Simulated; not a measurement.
BAs (zinc blende): measured values beside static-lattice DFT from the program (plane waves, PAW), each functional on its own relaxed cell.

Basis and source of the measured values:
- a, V: room temperature; as given in M J Lucero, T M Henderson, G E Scuseria, Journal of Physics Condensed Matter (2012), arXiv:1111.4515
- B₀: temperature not stated; as given in PMC11618452 (zinc blende boron arsenide), quoting Tian et al.
- gap: indirect, absorption edge; room temperature; sources disagree; as given in Joon Sang Kang, Man Li, Huan Wu et al., Applied Physics Letters (2019), arXiv:1911.11281
- C11, C12: room temperature; as given in Joon Sang Kang, Man Li, Huan Wu et al., Applied Physics Letters (2019), arXiv:1911.11281
- C44: room temperature; sources disagree; as given in Joon Sang Kang, Man Li, Huan Wu et al., Applied Physics Letters (2019), arXiv:1911.11281

```json
[
 {"quantity": "a (Å)", "measured": "…", "HSE06": "4.771", "PBE": "4.809", "r²SCAN": "4.782"},
 {"quantity": "V (Å³/atom)", "measured": "…", "HSE06": "13.58", "PBE": "13.90", "r²SCAN": "13.67"},
 {"quantity": "B₀ (GPa)", "measured": "…", "HSE06": "146", "PBE": "131", "r²SCAN": "141"},
 {"quantity": "gap (eV)", "measured": "…", "HSE06": "1.82", "PBE": "1.20", "r²SCAN": "1.37"},
 {"quantity": "C11 (GPa)", "measured": "…", "HSE06": "–", "PBE": "–", "r²SCAN": "290"},
 {"quantity": "C12 (GPa)", "measured": "…", "HSE06": "–", "PBE": "–", "r²SCAN": "66.8"},
 {"quantity": "C44 (GPa)", "measured": "…", "HSE06": "–", "PBE": "–", "r²SCAN": "158"}
]
```

Task: Fill in the missing entries.

Result: 
- a (Å), measured: 4.777
- V (Å³/atom), measured: 13.63
- B₀ (GPa), measured: 142
- gap (eV), measured: 1.82
- C11 (GPa), measured: 285
- C12 (GPa), measured: 79.5
- C44 (GPa), measured: 149

Where the basis is not the static lattice, differences also hold thermal and zero-point effects, which the calculations leave out.

All cells were relaxed under the symmetry of their starts (and spin orders); stability against distortions was not tested throughout. Scalar-relativistic: spin–orbit coupling is off unless named, which matters more the heavier the elements.

Potentials: the earlier of the program's two PAW sets. The files were generated under PBE; for other functionals the program regenerates the frozen cores, and for LDA and PBEsol the local potential too.

The program is a plane-wave DFT code.
